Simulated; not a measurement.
# Work function of some fcc solids

Method: PBEsol (PAW), on relaxed slabs with unreconstructed 1×1 surfaces. Clean Au (100), Ir (100) and Ir (110) reconstruct in reality, so their deviations can also hold a difference in structure. References are measured values at room or unstated temperature, uncorrected, so that the deviations hold thermal and zero-point effects besides the level's error. The table is a random draw of 14 from 26 values with such references.

Values in eV.

| solid | reference | PBEsol | deviation (eV) |
|---|---|---|---|
| fcc Ni (100) | 5.17† | 5.05 | -0.12 |
| fcc Ag (111) | 4.53 (4.53–4.75) | 4.59 | +0.060 |
| fcc Ni (111) | 5.36† | 5.24 | -0.12 |
| fcc Au (100) | 5.22† | 5.20 | -0.020 |
| fcc Al (111) | 4.32 | 4.09 | -0.23 |
| fcc Ir (100) | 5.96† | 5.67 | -0.29 |
| fcc Pt (111) | 5.91 (5.91–6.10) | 5.82 | -0.090 |
| fcc Al (110) | 4.23 (4.06–4.23) | 4.08 | -0.15 |
| fcc Pd (100) | 5.48 (5.30–5.65) | 5.21 | -0.27 |
| fcc Ag (110) | 4.1 (4.10–4.25) | 4.32 | +0.22 |
| fcc Ir (110) | 5.42† | 5.06 | -0.36 |
| fcc Ag (100) | 4.36 | 4.40 | +0.040 |
| fcc Cu (100) | 4.73 (4.59–4.73) | 4.68 | -0.050 |
| fcc Cu (110) | 4.56 | 4.56 | 0.00 |

Over these 14 values the mean deviation is -0.099 eV, the mean absolute deviation 0.14 eV (median 0.12 eV), and the worst case fcc Ir (110) at -0.36 eV (its reference is marked and can be at fault, and the real surface reconstructs), while the 9 unmarked rows have a mean absolute deviation of 0.12 eV; the value is too low in 10 of 14 cases. Over all 26 the mean deviation is -0.10 eV and the mean absolute deviation 0.13 eV (median 0.12 eV).

Spin–orbit coupling is left out, also for the solids with elements from indium on (fcc Au, fcc Ir, fcc Pt); its size isn't shown.

† marks references with one source in our tables, § those from which another value on file, of any temperature, differs by over 15 %.

Brackets give the range of our sources, which can hold other temperatures.

Differences are worked out from the printed values.

Each level is taken at its own relaxed cell. The program's density-functional and Hartree–Fock values are scalar-relativistic unless marked +SOC, with PAW data made under PBE.

Not in this set, of the fcc surfaces with a reference value in our tables and a result at some level: 3 for no value at PBEsol (not run, a failed fit, an unstable or unbound cell, or a value held back for tests); 2 for a structure that the level left (PBEsol). These can be a level's worst cases. Layered and molecular crystals are counted apart. The metals Ce to Yb are counted apart.

References as tabulated in Patra et al. (2017), arXiv:1702.08515; Tran et al. (2019), arXiv:1902.07811.
